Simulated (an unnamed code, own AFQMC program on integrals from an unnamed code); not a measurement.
# CH₂B (doublet): AFQMC on the coupled-cluster ladder at distance B1–C2 = 1.548 Å, cc-pVDZ, part 2 of 2

unnamed code, Gaussian basis, and an in-house AFQMC program on its integrals; all values are calculated; cc-pVDZ, frozen cores. Earlier steps stand in the parts before.

### Step 9. CCSDT(Q) on UHF

Contents of in.yaml:

```yaml
crystal:
  periodic: [false, false, false]
  atoms:
    - {symbol: B, position_ang: [0.000000, 0.000000, 0.920334]}
    - {symbol: C, position_ang: [0.000000, 0.000000, -0.627666]}
    - {symbol: H, position_ang: [0.000000, -0.925158, -1.196016]}
    - {symbol: H, position_ang: [0.000000, 0.925158, -1.196016]}
basis:
  gaussian: {orbitals: cc-pVDZ}
magnetization: {spin_polarized: true, initial_magnetization: 1}
correlation: {method: ccsdt_q, electrons: outside_noble_gas}
```

On the command line:

```
> dft run in.yaml --threads 1 --pin off --events-out ev --progress --plain --max-ram 1382MiB
```

What it wrote:

```text
Functional definition: HF
  name "HF"
  cite "Fock, Z. Phys. 61, 126 (1930) doi:10.1007/BF01340294"
  parent pbe
  exchange = exact_x
  correlation = 0
702 factors; integrals over basis functions are off by at most 1.9e-7 eV
mean field evaluation 1: about -1726.5867 eV, gradient 1.9e1 eV
mean field evaluation 2: about -1726.5878 eV, gradient 1.9e1 eV
mean field evaluation 4: about -1729.3703 eV, gradient 2.8e0 eV
mean field evaluation 8: about -1729.6578 eV, gradient 8.3e-1 eV
mean field evaluation 16: about -1729.9456 eV, gradient 1.5e-5 eV
mean field evaluation 32: about -1729.4606 eV, gradient 7.3e-1 eV
mean field evaluation 64: about -1729.9456 eV, gradient 3.5e-4 eV
mean field evaluation 96: about -1727.7421 eV, gradient 1.2e0 eV
mean field evaluation 128: about -1729.9794 eV, gradient 6.1e-2 eV
mean field evaluation 160: about -1729.9791 eV, gradient 1.7e-1 eV
mean field evaluation 192: about -1729.0560 eV, gradient 5.6e-2 eV
mean field evaluation 224: about -1729.0307 eV, gradient 5.4e0 eV
mean field evaluation 256: about -1729.7153 eV, gradient 1.5e0 eV
mean field evaluation 288: about -1729.0560 eV, gradient 2.6e-4 eV
mean field evaluation 320: about -1727.3195 eV, gradient 4.5e0 eV
mean field evaluation 352: about -1729.7791 eV, gradient 1.9e0 eV
mean field evaluation 384: about -1727.9570 eV, gradient 4.7e-2 eV
mean field evaluation 416: about -1723.5449 eV, gradient 1.3e1 eV
mean field evaluation 448: about -1725.1487 eV, gradient 1.5e0 eV
mean field evaluation 480: about -1729.5458 eV, gradient 5.1e-1 eV
mean field evaluation 512: about -1727.9565 eV, gradient 3.9e-2 eV
mean field evaluation 544: about -1726.5886 eV, gradient 1.3e-3 eV
mean field evaluation 576: about -1729.4108 eV, gradient 1.0e0 eV
mean field evaluation 608: about -1721.5067 eV, gradient 5.4e-3 eV
mean field evaluation 640: about -1729.0560 eV, gradient 1.0e-2 eV
mean field evaluation 672: about -1729.5527 eV, gradient 5.3e-1 eV
mean field evaluation 704: about -1729.4135 eV, gradient 9.4e-1 eV
mean field evaluation 736: about -1725.4270 eV, gradient 2.2e0 eV
mean field evaluation 768: about -1726.5883 eV, gradient 1.1e-1 eV
mean field evaluation 800: about -1724.9398 eV, gradient 4.5e-3 eV
mean field evaluation 832: about -1722.8845 eV, gradient 1.9e-1 eV
mean field evaluation 864: about -1729.9464 eV, gradient 8.9e-2 eV
mean field evaluation 896: about -1726.5497 eV, gradient 1.1e1 eV
mean field evaluation 928: about -1721.4651 eV, gradient 1.3e-2 eV
mean field evaluation 960: about -1729.9449 eV, gradient 1.4e-2 eV
mean field -1729.98116880 eV, -63.5756353302 hartree, gradient 2.2e-6 eV, S^2 1.141577; 17 other end points of the search recorded, 0 dependent functions left out
determinant -1729.98116880 eV, -63.5756353302 hartree, with singles and doubles -1735.45095743 eV, -63.7766463547 hartree
determinant -1729.94558722 eV, -63.5743277311 hartree, with singles and doubles -1735.57402787 eV, -63.7811691100 hartree
determinant -1729.05604049 eV, -63.5416374916 hartree, with singles and doubles -1733.80991964 eV, -63.7163393281 hartree
determinant -1727.95646358 eV, -63.5012287856 hartree, with singles and doubles -1733.49673586 eV, -63.7048300367 hartree
determinant -1727.75869997 eV, -63.4939611068 hartree, with singles and doubles -1733.46318271 eV, -63.7035969812 hartree
determinant -1726.58856636 eV, -63.4509594901 hartree, with singles and doubles -1731.71601084 eV, -63.6393895992 hartree
determinant -1729.98116880 eV, -63.5756353302 hartree, with singles and doubles -1735.48219170 eV, -63.7777941929 hartree
determinant -1729.94558722 eV, -63.5743277311 hartree, with singles and doubles -1735.59224343 eV, -63.7818385195 hartree
2 core orbitals not correlated: weight in the atoms' cores, before any rotation towards them, 1.000 or more for the frozen orbitals, at most 0.000 for the correlated occupied ones
reference -1729.94558722 eV, -63.5743277311 hartree; 5, 4 occupied and 31, 32 virtual orbitals, 702 factors
second order -4.53937676 eV of doubles, -0.00000000 eV of singles
cycle   1  -5.03131241 eV  change   -4.9e-1 eV  update   9.2e-2
cycle   2  -5.46318217 eV  change   -4.3e-1 eV  update   5.5e-2
cycle   3  -5.75778537 eV  change   -2.9e-1 eV  update   4.7e-2
cycle   4  -5.85606959 eV  change   -9.8e-2 eV  update   3.1e-2
cycle   5  -5.90174098 eV  change   -4.6e-2 eV  update   1.6e-2
cycle   6  -5.92993681 eV  change   -2.8e-2 eV  update   9.1e-3
cycle   7  -5.92581688 eV  change    4.1e-3 eV  update   5.6e-3
cycle   8  -5.93631634 eV  change   -1.0e-2 eV  update   4.0e-3
cycle   9  -5.94171485 eV  change   -5.4e-3 eV  update   2.3e-3
cycle  10  -5.93922934 eV  change    2.5e-3 eV  update   1.3e-3
cycle  11  -5.94226484 eV  change   -3.0e-3 eV  update   5.9e-4
cycle  12  -5.94219370 eV  change    7.1e-5 eV  update   2.6e-4
cycle  13  -5.94223802 eV  change   -4.4e-5 eV  update   1.2e-4
cycle  14  -5.94224794 eV  change   -9.9e-6 eV  update   6.0e-5
cycle  15  -5.94224661 eV  change    1.3e-6 eV  update   3.0e-5
cycle  16  -5.94225092 eV  change   -4.3e-6 eV  update   1.7e-5
cycle  17  -5.94227550 eV  change   -2.5e-5 eV  update   9.3e-6
cycle  18  -5.94228815 eV  change   -1.3e-5 eV  update   3.7e-6
cycle  19  -5.94229530 eV  change   -7.1e-6 eV  update   1.7e-6
cycle  20  -5.94229825 eV  change   -2.9e-6 eV  update   8.8e-7
cycle  21  -5.94229879 eV  change   -5.4e-7 eV  update   5.4e-7
cycle  22  -5.94229897 eV  change   -1.8e-7 eV  update   3.6e-7
perturbative correction -0.02117154 eV, -0.0007780399 hartree
Total energy: -1735.90905773 eV, -63.7934812302 hartree
```

Run time: 12 s. Hardware: 1 thread of AMD EPYC 9R14 (Zen 4), shared host.

From the report: ⟨S²⟩ of the determinant 1.207 (pure doublet: 0.75); correlation -5.9635 eV; T1 0.086; largest double amplitude 0.19.

### Step 10. Phaseless AFQMC, CISD trial on UHF

It reads the integrals that the CCSD(T) run on this determinant wrote.

On the command line:

```
> afqmc ham --method phaseless --trial cisd --walkers 60 --populations 1 --least-time 40 --time-step 0.005 --steps-per-block 50 --equilibration-blocks 28 --max-blocks 300 --target-error 0.00036 --factor-cut 1e-05 --start spin_pure --seed 6048 --release-times 0.24,0.51,0.99,1.62,2.4 --release-step 0.03 --release-every 4 --taylor-order 6
```

What it wrote:

```text
orbitals 36  electrons 5 4  factors 282 of 352
reference energy -63.57432724 Eh
CCSD correlation -0.20751074 Eh in 14 cycles, weight of the determinant in the CISD state 0.7862
energy of the start -63.758835 Eh
 block  time / (1/Eh)  mean weight  energy / Eh
     1     0.250  1.0030  -63.770242
     2     0.500  0.9994  -63.777234
     3     0.750  0.9984  -63.781645
     4     1.000  1.0003  -63.784223
     5     1.250  1.0012  -63.781802
     6     1.500  1.0008  -63.786406
     7     1.750  0.9984  -63.782798
     8     2.000  1.0024  -63.790946
     9     2.250  1.0003  -63.794295
    10     2.500  1.0005  -63.788177
    17     4.250  1.0002  -63.801834
    25     6.250  0.9984  -63.788969
    33     8.250  0.9995  -63.789424
    41    10.250  0.9994  -63.799699
    49    12.250  1.0015  -63.792967
    57    14.250  0.9993  -63.790365
    65    16.250  1.0028  -63.789196
    73    18.250  1.0023  -63.790550
    81    20.250  0.9999  -63.792096
    89    22.250  0.9993  -63.795149
    97    24.250  1.0001  -63.788445
   105    26.250  1.0000  -63.797411
   113    28.250  0.9999  -63.785146
   121    30.250  1.0001  -63.805978
   129    32.250  1.0005  -63.784794
   137    34.250  1.0010  -63.787546
   145    36.250  1.0011  -63.791097
   153    38.250  0.9995  -63.795195
   161    40.250  1.0004  -63.794197
   169    42.250  0.9994  -63.789047
   177    44.250  1.0010  -63.788347
   185    46.250  0.9989  -63.794202
   193    48.250  0.9994  -63.792429
   201    50.250  1.0007  -63.794416
   209    52.250  1.0013  -63.791368
   217    54.250  0.9995  -63.801669
   225    56.250  1.0014  -63.801828
   233    58.250  1.0001  -63.798459
   241    60.250  1.0009  -63.796759
   249    62.250  0.9992  -63.784632
   257    64.250  0.9990  -63.791250
   265    66.250  1.0001  -63.784508
   273    68.250  1.0006  -63.791024
   281    70.250  1.0007  -63.787997
   289    72.250  0.9988  -63.791161
   297    74.250  1.0029  -63.787466
   305    76.250  1.0004  -63.786061
   313    78.250  1.0015  -63.801496
   321    80.250  1.0011  -63.795808
blocks merged  error / Eh  count
     1  0.000337  300
     2  0.000408  150
     4  0.000494  75
     8  0.000532  37
    16  0.000545  18
    32  0.000437  9
released: time / (1/Eh)  energy / Eh  error  mean overlap
  0.24  -63.793188  0.000587  0.9964
  0.51  -63.794266  0.000725  0.9867
  0.99  -63.793806  0.000638  0.9835
  1.62  -63.794436  0.000738  0.9796
  2.40  -63.792961  0.001197  0.9818
energy -63.792559 +/- 0.000545 Eh
```

Energy -1735.8840 ± 0.0148 eV. Caveats: constraint bias not in the error; error above the target.

### Step 11. AFQMC on the ladder

On the UHF determinant, counted from CCSDT(Q) (a yardstick, not exact):

```csv
level,energy (eV),from CCSDT(Q) (meV),statistical error (meV)
HF,-1729.9456,+5963.5,
MP2,-1734.4849,+1424.1,
CCSD,-1735.5922,+316.8,
CCSD(T),-1735.8262,+82.9,
CCSDT(Q),-1735.9091,0.0,
"Phaseless AFQMC, CISD trial, step 0.005, 60 walkers",-1735.8840,+25.1,14.8
```

The functionals' totals stand on their own zeros and serve differences with other points: PBE -1738.442 eV; r2SCAN -1740.031 eV; PBE0 -1738.710 eV; B3LYP -1741.244 eV; wB97M-V -1739.986 eV; B2PLYP -1738.819 eV.

### Step 12. What came out

This closing draws on all 2 parts.

```
                                        quantity             value
                    CCSD(T) on UHF from CCSDT(Q)         +82.9 meV
Phaseless AFQMC, CISD trial on UHF from CCSDT(Q)  +25.1 ± 14.8 meV
```

On UHF the phaseless walk with the CISD trial lies +25.1 meV from CCSDT(Q), within three error bars. Error bars are statistical and leave out the constraint, the time step and what remains of the start.
